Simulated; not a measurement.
Te₂Pt (P-3m1): measured values beside static-lattice DFT from the program (plane waves, PAW), each functional on its own relaxed cell.

Basis and source of the measured values:
- a, c: temperature not stated; as given in arXiv:2312.15371

```json
[
 {"quantity": "a (Å)", "measured": "4.026", "r²SCAN": "4.048"},
 {"quantity": "c (Å)", "measured": "5.221", "r²SCAN": "5.495"}
]
```

Where the basis is not the static lattice, differences also hold thermal and zero-point effects, which the calculations leave out.

Weakly bound layers, chains or molecules computed without a dispersion correction, so cells and soft constants are ill determined: Te2Pt, P-3m1 (Te on 2d, Pt on 1a). The cell was relaxed under the symmetry of its start. Rows with no word on spin ran without spin polarisation. Spin–orbit coupling is left out wherever it is not named.

Potentials: the earlier of the program's two PAW sets. The files were generated under PBE; for other functionals the program regenerates the frozen cores, and for LDA and PBEsol the local potential too.

The program is a plane-wave DFT code.
